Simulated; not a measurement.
# The cluster B₂As₂: a few dozen steps of dynamics

What does the cluster B₂As₂ do in its first 20 fs with a Langevin thermostat, with the temperature set to 500 K?

Method: BLYP/6-31G*; program: unnamed code, Gaussian basis.

21 further runs of the same task are left out: 21 that didn't finish.

## (1) The geometry

An earlier B3LYP-D4/def2-SVP relaxation fixed the geometry.

4 atoms, charge 0, spin multiplicity 1.

Atoms are counted from 1 here; the program's logs count them from 0.

Bond lengths: B1–B2 1.613 Å, B1–As3 1.838 Å, B1–As4 2.266 Å, B2–As3 2.266 Å, B2–As4 1.838 Å. Angles: B2–B1–As3 81.8°, B2–B1–As4 53.4°, As3–B1–As4 135.2°, B1–B2–As3 53.4°, B1–B2–As4 81.8°, As3–B2–As4 135.2°, B1–As3–B2 44.8°, B1–As4–B2 44.8°.

## (2) Dynamics

Contents of in.yaml:

```yaml
crystal:
  periodic: [false, false, false]
  atoms:
    - {symbol: B, position_ang: [-0.589842, 0.398172, 0.379106]}
    - {symbol: B, position_ang: [0.588910, -0.399740, -0.378868]}
    - {symbol: As, position_ang: [-1.248410, 0.523039, -1.332464]}
    - {symbol: As, position_ang: [1.249331, -0.521471, 1.332226]}
basis:
  gaussian: {orbitals: "6-31G*"}
hamiltonian: {xc: {name: BLYP}}
md: {timestep: 1 fs, n_steps: 20, ensemble: nvt_langevin, temperature: 500, initial_velocities: maxwell_boltzmann, friction: 0.01, seed: 214}
scf: {omitted_lower_state_checks: [starts]}
```

Command:

```console
> dft run in.yaml --threads 2 --pin off --events-out ev --progress --plain --max-ram 4352MiB
```

The log of the run:

```text
Functional definition: BLYP
  name "BLYP"
  cite "Becke, Phys. Rev. A 38, 3098 (1988) doi:10.1103/PhysRevA.38.3098"
  cite "Lee, Yang & Parr, Phys. Rev. B 37, 785 (1988) doi:10.1103/PhysRevB.37.785"
  parameter beta = 0.0042
  parameter a = 0.04918
  parameter b = 0.132
  parameter c = 0.2533
  parameter d = 0.349
  exchange = b88_x(beta = beta)
  correlation = lyp_c(a = a, b = b, c = c, d = d)
these checks for a lower state are left out or cut short: starts
1008 factors; their error is unknown
mean field evaluation 1: about -123015.1210 eV, gradient 3.6e1 eV
mean field evaluation 2: about -122997.1044 eV, gradient 7.7e1 eV
mean field evaluation 4: about -123018.6044 eV, gradient 8.0e0 eV
mean field evaluation 8: about -123012.3689 eV, gradient 3.3e1 eV
mean field evaluation 16: about -123018.6698 eV, gradient 1.5e-5 eV
mean field -123018.66981153 eV, -4520.8527305243 hartree, gradient 5.3e-6 eV, S^2 0.000000; 0 other end points of the search recorded, 0 dependent functions left out
the calculation of the forces begins
reference -123018.67009574 eV, -4520.8527409689 hartree; 38, 38 occupied and 62, 62 virtual orbitals, 1008 factors
md step     0: t =     0.00 fs  T =   375.0 K  F+E_penalty+E_count = -123018.66981153 eV  E_kin = 0.193890 eV  (60 SCF iters)
these checks for a lower state are left out or cut short: starts, cluster_reference, orbital_swaps, neighbouring_geometries, increment
1008 factors; their error is unknown
mean field evaluation 32: about -123018.6742 eV, gradient 1.3e-4 eV
mean field -123018.67448889 eV, -4520.8529024142 hartree, gradient 6.4e-6 eV, S^2 0.000000; 0 other end points of the search recorded, 0 dependent functions left out
the calculation of the forces begins
reference -123018.67477314 eV, -4520.8529128603 hartree; 38, 38 occupied and 62, 62 virtual orbitals, 1008 factors
md step     1: t =     1.00 fs  T =   395.1 K  F+E_penalty+E_count = -123018.67448889 eV  E_kin = 0.204282 eV  (147 SCF iters)
these checks for a lower state are left out or cut short: starts, cluster_reference, orbital_swaps, neighbouring_geometries, increment
1008 factors; their error is unknown
mean field evaluation 64: about -123018.6776 eV, gradient 2.7e-5 eV
mean field -123018.67757246 eV, -4520.8530157335 hartree, gradient 5.7e-6 eV, S^2 0.000000; 0 other end points of the search recorded, 0 dependent functions left out
the calculation of the forces begins
reference -123018.67785656 eV, -4520.8530261737 hartree; 38, 38 occupied and 62, 62 virtual orbitals, 1008 factors
md step     2: t =     2.00 fs  T =   400.6 K  F+E_penalty+E_count = -123018.67757246 eV  E_kin = 0.207104 eV  (50 SCF iters)
these checks for a lower state are left out or cut short: starts, cluster_reference, orbital_swaps, neighbouring_geometries, increment
1008 factors; their error is unknown
mean field -123018.67890537 eV, -4520.8530647167 hartree, gradient 1.2e-5 eV, S^2 0.000000; 0 other end points of the search recorded, 0 dependent functions left out
the calculation of the forces begins
reference -123018.67918926 eV, -4520.8530751498 hartree; 38, 38 occupied and 62, 62 virtual orbitals, 1008 factors
md step     3: t =     3.00 fs  T =   426.7 K  F+E_penalty+E_count = -123018.67890537 eV  E_kin = 0.220611 eV  (44 SCF iters)
these checks for a lower state are left out or cut short: starts, cluster_reference, orbital_swaps, neighbouring_geometries, increment
1008 factors; their error is unknown
mean field -123018.67885823 eV, -4520.8530629845 hartree, gradient 1.6e-5 eV, S^2 0.000000; 0 other end points of the search recorded, 0 dependent functions left out
the calculation of the forces begins
reference -123018.67914189 eV, -4520.8530734088 hartree; 38, 38 occupied and 62, 62 virtual orbitals, 1008 factors
md step     4: t =     4.00 fs  T =   468.0 K  F+E_penalty+E_count = -123018.67885823 eV  E_kin = 0.241966 eV  (41 SCF iters)
these checks for a lower state are left out or cut short: starts, cluster_reference, orbital_swaps, neighbouring_geometries, increment
1008 factors; their error is unknown
mean field evaluation 96: about -123018.6770 eV, gradient 4.4e-1 eV
mean field -123018.67703393 eV, -4520.8529959427 hartree, gradient 2.6e-5 eV, S^2 0.000000; 0 other end points of the search recorded, 0 dependent functions left out
the calculation of the forces begins
reference -123018.67731733 eV, -4520.8530063575 hartree; 38, 38 occupied and 62, 62 virtual orbitals, 1008 factors
md step     5: t =     5.00 fs  T =   489.4 K  F+E_penalty+E_count = -123018.67703393 eV  E_kin = 0.253044 eV  (38 SCF iters)
these checks for a lower state are left out or cut short: starts, cluster_reference, orbital_swaps, neighbouring_geometries, increment
1008 factors; their error is unknown
mean field -123018.67437578 eV, -4520.8528982577 hartree, gradient 1.7e-5 eV, S^2 0.000000; 0 other end points of the search recorded, 0 dependent functions left out
the calculation of the forces begins
reference -123018.67465894 eV, -4520.8529086633 hartree; 38, 38 occupied and 62, 62 virtual orbitals, 1008 factors
md step     6: t =     6.00 fs  T =   461.1 K  F+E_penalty+E_count = -123018.67437578 eV  E_kin = 0.238417 eV  (36 SCF iters)
these checks for a lower state are left out or cut short: starts, cluster_reference, orbital_swaps, neighbouring_geometries, increment
1008 factors; their error is unknown
mean field -123018.67347457 eV, -4520.8528651388 hartree, gradient 1.7e-5 eV, S^2 0.000000; 0 other end points of the search recorded, 0 dependent functions left out
the calculation of the forces begins
reference -123018.67375746 eV, -4520.8528755346 hartree; 38, 38 occupied and 62, 62 virtual orbitals, 1008 factors
md step     7: t =     7.00 fs  T =   418.0 K  F+E_penalty+E_count = -123018.67347457 eV  E_kin = 0.216128 eV  (37 SCF iters)
these checks for a lower state are left out or cut short: starts, cluster_reference, orbital_swaps, neighbouring_geometries, increment
1008 factors; their error is unknown
mean field -123018.67474156 eV, -4520.8529116997 hartree, gradient 2.7e-5 eV, S^2 0.000000; 0 other end points of the search recorded, 0 dependent functions left out
the calculation of the forces begins
reference -123018.67502413 eV, -4520.8529220840 hartree; 38, 38 occupied and 62, 62 virtual orbitals, 1008 factors
md step     8: t =     8.00 fs  T =   484.0 K  F+E_penalty+E_count = -123018.67474156 eV  E_kin = 0.250243 eV  (37 SCF iters)
these checks for a lower state are left out or cut short: starts, cluster_reference, orbital_swaps, neighbouring_geometries, increment
1008 factors; their error is unknown
mean field evaluation 128: about -123018.6776 eV, gradient 2.0e-5 eV
mean field -123018.67760871 eV, -4520.8530170656 hartree, gradient 2.0e-5 eV, S^2 0.000000; 0 other end points of the search recorded, 0 dependent functions left out
the calculation of the forces begins
reference -123018.67789096 eV, -4520.8530274382 hartree; 38, 38 occupied and 62, 62 virtual orbitals, 1008 factors
md step     9: t =     9.00 fs  T =   459.6 K  F+E_penalty+E_count = -123018.67760871 eV  E_kin = 0.237642 eV  (38 SCF iters)
these checks for a lower state are left out or cut short: starts, cluster_reference, orbital_swaps, neighbouring_geometries, increment
1008 factors; their error is unknown
mean field -123018.68174511 eV, -4520.8531690755 hartree, gradient 2.2e-5 eV, S^2 0.000000; 0 other end points of the search recorded, 0 dependent functions left out
the calculation of the forces begins
reference -123018.68202704 eV, -4520.8531794363 hartree; 38, 38 occupied and 62, 62 virtual orbitals, 1008 factors
md step    10: t =    10.00 fs  T =   509.4 K  F+E_penalty+E_count = -123018.68174511 eV  E_kin = 0.263374 eV  (37 SCF iters)
these checks for a lower state are left out or cut short: starts, cluster_reference, orbital_swaps, neighbouring_geometries, increment
1008 factors; their error is unknown
mean field -123018.68694418 eV, -4520.8533601376 hartree, gradient 1.2e-5 eV, S^2 0.000000; 0 other end points of the search recorded, 0 dependent functions left out
the calculation of the forces begins
reference -123018.68722579 eV, -4520.8533704866 hartree; 38, 38 occupied and 62, 62 virtual orbitals, 1008 factors
md step    11: t =    11.00 fs  T =   471.2 K  F+E_penalty+E_count = -123018.68694418 eV  E_kin = 0.243628 eV  (37 SCF iters)
these checks for a lower state are left out or cut short: starts, cluster_reference, orbital_swaps, neighbouring_geometries, increment
1008 factors; their error is unknown
mean field -123018.69165141 eV, -4520.8535331254 hartree, gradient 2.1e-5 eV, S^2 0.000000; 0 other end points of the search recorded, 0 dependent functions left out
the calculation of the forces begins
reference -123018.69193271 eV, -4520.8535434628 hartree; 38, 38 occupied and 62, 62 virtual orbitals, 1008 factors
md step    12: t =    12.00 fs  T =   455.3 K  F+E_penalty+E_count = -123018.69165141 eV  E_kin = 0.235393 eV  (37 SCF iters)
these checks for a lower state are left out or cut short: starts, cluster_reference, orbital_swaps, neighbouring_geometries, increment
1008 factors; their error is unknown
mean field -123018.69533843 eV, -4520.8536686208 hartree, gradient 1.6e-5 eV, S^2 0.000000; 0 other end points of the search recorded, 0 dependent functions left out
the calculation of the forces begins
reference -123018.69561940 eV, -4520.8536789463 hartree; 38, 38 occupied and 62, 62 virtual orbitals, 1008 factors
md step    13: t =    13.00 fs  T =   454.8 K  F+E_penalty+E_count = -123018.69533843 eV  E_kin = 0.235169 eV  (36 SCF iters)
these checks for a lower state are left out or cut short: starts, cluster_reference, orbital_swaps, neighbouring_geometries, increment
1008 factors; their error is unknown
mean field evaluation 160: about -123018.6984 eV, gradient 1.2e-4 eV
mean field -123018.69843858 eV, -4520.8537825490 hartree, gradient 2.6e-5 eV, S^2 0.000000; 0 other end points of the search recorded, 0 dependent functions left out
the calculation of the forces begins
reference -123018.69871922 eV, -4520.8537928625 hartree; 38, 38 occupied and 62, 62 virtual orbitals, 1008 factors
md step    14: t =    14.00 fs  T =   538.8 K  F+E_penalty+E_count = -123018.69843858 eV  E_kin = 0.278571 eV  (35 SCF iters)
these checks for a lower state are left out or cut short: starts, cluster_reference, orbital_swaps, neighbouring_geometries, increment
1008 factors; their error is unknown
mean field -123018.70065457 eV, -4520.8538639854 hartree, gradient 2.0e-5 eV, S^2 0.000000; 0 other end points of the search recorded, 0 dependent functions left out
the calculation of the forces begins
reference -123018.70093490 eV, -4520.8538742872 hartree; 38, 38 occupied and 62, 62 virtual orbitals, 1008 factors
md step    15: t =    15.00 fs  T =   490.9 K  F+E_penalty+E_count = -123018.70065457 eV  E_kin = 0.253808 eV  (35 SCF iters)
these checks for a lower state are left out or cut short: starts, cluster_reference, orbital_swaps, neighbouring_geometries, increment
1008 factors; their error is unknown
mean field -123018.70236994 eV, -4520.8539270240 hartree, gradient 1.7e-5 eV, S^2 0.000000; 0 other end points of the search recorded, 0 dependent functions left out
the calculation of the forces begins
reference -123018.70264996 eV, -4520.8539373145 hartree; 38, 38 occupied and 62, 62 virtual orbitals, 1008 factors
md step    16: t =    16.00 fs  T =   444.6 K  F+E_penalty+E_count = -123018.70236994 eV  E_kin = 0.229869 eV  (34 SCF iters)
these checks for a lower state are left out or cut short: starts, cluster_reference, orbital_swaps, neighbouring_geometries, increment
1008 factors; their error is unknown
mean field -123018.70450709 eV, -4520.8540055628 hartree, gradient 2.2e-5 eV, S^2 0.000000; 0 other end points of the search recorded, 0 dependent functions left out
the calculation of the forces begins
reference -123018.70478679 eV, -4520.8540158415 hartree; 38, 38 occupied and 62, 62 virtual orbitals, 1008 factors
md step    17: t =    17.00 fs  T =   509.5 K  F+E_penalty+E_count = -123018.70450709 eV  E_kin = 0.263427 eV  (34 SCF iters)
these checks for a lower state are left out or cut short: starts, cluster_reference, orbital_swaps, neighbouring_geometries, increment
1008 factors; their error is unknown
mean field -123018.70776513 eV, -4520.8541252936 hartree, gradient 2.0e-5 eV, S^2 0.000000; 0 other end points of the search recorded, 0 dependent functions left out
the calculation of the forces begins
reference -123018.70804449 eV, -4520.8541355598 hartree; 38, 38 occupied and 62, 62 virtual orbitals, 1008 factors
md step    18: t =    18.00 fs  T =   496.6 K  F+E_penalty+E_count = -123018.70776513 eV  E_kin = 0.256751 eV  (34 SCF iters)
these checks for a lower state are left out or cut short: starts, cluster_reference, orbital_swaps, neighbouring_geometries, increment
1008 factors; their error is unknown
mean field evaluation 192: about -123018.8417 eV, gradient 7.2e-1 eV
mean field -123018.71320224 eV, -4520.8543251038 hartree, gradient 1.9e-5 eV, S^2 0.000000; 0 other end points of the search recorded, 0 dependent functions left out
the calculation of the forces begins
reference -123018.71348124 eV, -4520.8543353565 hartree; 38, 38 occupied and 62, 62 virtual orbitals, 1008 factors
md step    19: t =    19.00 fs  T =   599.8 K  F+E_penalty+E_count = -123018.71320224 eV  E_kin = 0.310121 eV  (34 SCF iters)
these checks for a lower state are left out or cut short: starts, cluster_reference, orbital_swaps, neighbouring_geometries, increment
1008 factors; their error is unknown
mean field -123018.71965943 eV, -4520.8545624009 hartree, gradient 2.1e-5 eV, S^2 0.000000; 0 other end points of the search recorded, 0 dependent functions left out
the calculation of the forces begins
reference -123018.71993805 eV, -4520.8545726399 hartree; 38, 38 occupied and 62, 62 virtual orbitals, 1008 factors
these checks for a lower state are left out or cut short: starts
1008 factors; their error is unknown
mean field -123018.71965943 eV, -4520.8545624009 hartree, gradient 2.3e-5 eV, S^2 0.000000; 0 other end points of the search recorded, 0 dependent functions left out
the calculation of the forces begins
reference -123018.71993805 eV, -4520.8545726399 hartree; 38, 38 occupied and 62, 62 virtual orbitals, 1008 factors
md step    20: t =    20.00 fs  T =   694.6 K  F+E_penalty+E_count = -123018.71965943 eV  E_kin = 0.359119 eV  (36 SCF iters)
Total energy: -123018.71993805 eV, -4520.8545726399 hartree
Atom 0 at    -0.552621     0.385090     0.545675 Å, force     0.275796    -0.132245    -0.232307 eV/Å
Atom 1 at     0.496505    -0.367841    -0.534173 Å, force    -0.227415     0.175893    -0.012272 eV/Å
Atom 2 at    -1.279524     0.464644    -1.368389 Å, force     1.386018    -0.530373     1.546189 eV/Å
Atom 3 at     1.282074    -0.438645     1.324751 Å, force    -1.434399     0.486726    -1.301610 eV/Å
Dipole moment:     0.004828    -0.000471    -0.006778 e Å
Checks for a lower state left out: starts
```

Run time: 51 s. Hardware: 2 threads of Intel Xeon Platinum 8259CL at 2.50GHz, shared host.

## (3) Frames and traces

Step by step, with energies from the first frame:

```
time (fs)  T (K)  potential (meV)  B1–As3 (Å)
      0.0    375              0.0       1.838
      1.0    395             -4.7       1.848
      2.0    401             -7.8       1.857
      3.0    427             -9.1       1.867
      4.0    468             -9.0       1.876
      5.0    489             -7.2       1.887
      6.0    461             -4.6       1.899
      7.0    418             -3.7       1.910
      8.0    484             -4.9       1.921
      9.0    460             -7.8       1.932
     10.0    509            -11.9       1.943
     11.0    471            -17.1       1.953
     12.0    455            -21.8       1.963
     13.0    455            -25.5       1.973
     14.0    539            -28.6       1.984
     15.0    491            -30.8       1.993
     16.0    445            -32.6       2.003
     17.0    509            -34.7       2.014
     18.0    497            -38.0       2.025
     19.0    600            -43.4       2.037
     20.0    695            -49.8       2.049
```

Positions (Å) and forces (eV/Å) at 20.0 fs:

```xyz
4

B    -0.553    0.385    0.546    0.276   -0.132   -0.232
B     0.497   -0.368   -0.534   -0.227    0.176   -0.012
As   -1.280    0.465   -1.368    1.386   -0.530    1.546
As    1.282   -0.439    1.325   -1.434    0.487   -1.302
```

## (4) Outcome

| quantity | value |
| --- | --- |
| length | 20 steps of 1.0 fs |
| temperature, first and last frame | 375, 695 K |
| temperature, second half | mean 515 K, from 445 to 695 K |
| swing of the potential | 50 meV |
| range of B1–As3 | 1.838 to 2.049 Å |

What this shows: The first value differs from the one set because the log counts other degrees of freedom than the draw of velocities did. B1–As3 swings most, by 0.21 Å; no bond breaks. A run of 20 fs gives no averages.
